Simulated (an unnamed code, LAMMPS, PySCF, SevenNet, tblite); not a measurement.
## Diamond, equilibrium lattice constant a

Reference value: 3.553 Å (measured, static lattice: zero-point anharmonic expansion removed, our sources range from 3.543 to 3.555; as tabulated in Mejia-Rodriguez and Trickey (2018), arXiv:1807.09216).

| level (code) | value (Å) |
|---|---|
| ReaxFF cho (LAMMPS) | 3.619 |
| GFN2-xTB (tblite) | 3.539 |
| SevenNet-l3i5 | 3.571 |
| LDA (unnamed code) | … |
| PBE (unnamed code) | 3.572 |
| PBE-D3(BJ) (unnamed code) | … |
| r²SCAN (unnamed code) | … |
| Hartree–Fock (unnamed code) | 3.551 |
| CCSD (PySCF) | 3.539 ± 0.02 |

**Question.** What belongs in the gaps?

**Answer.** 
- LDA (unnamed code), value (Å): 3.532
- PBE-D3(BJ) (unnamed code), value (Å): 3.557
- r²SCAN (unnamed code), value (Å): 3.560

Errors against the reference: ReaxFF cho +1.86 %, GFN2-xTB -0.39 %, SevenNet-l3i5 +0.51 %, LDA -0.59 %, PBE +0.53 %, PBE-D3(BJ) +0.11 %, r²SCAN +0.20 %, Hartree–Fock -0.06 %, CCSD -0.39 %.

Once the reference is moved by up to 0.28 % (a margin picked here for doubts on the reference and the settings) and values within 0.10 % count as equal, the nearest can be Hartree–Fock (-0.06 %), PBE-D3(BJ) (+0.11 %), r²SCAN (+0.20 %), GFN2-xTB (-0.39 %) or CCSD (-0.39 %). Farthest off among them: ReaxFF cho (+1.86 %). Within 1 %: GFN2-xTB, SevenNet-l3i5, LDA, PBE, PBE-D3(BJ), r²SCAN, Hartree–Fock, CCSD.

A ± on a computed value is a rough bar: the spread of its extrapolation, a floor set from checks against published values, or a statistical error. GFN2-xTB: the method was fitted mainly to molecules. GFN2-xTB: the run uses a supercell at the zone centre in place of a k mesh. Cutoffs and k meshes differ between the levels. The unnamed code's density-functional and Hartree–Fock values are scalar-relativistic unless marked +SOC, with PAW data made under PBE.

Empirical potentials (ReaxFF cho) are fitted to chosen data: where that held the value shown, agreement is built in, and what lay outside the fit can be far off. Machine-learned potentials (SevenNet-l3i5) are trained on DFT data: a solid inside that data is no test of them.

Differences are worked out from the printed values.
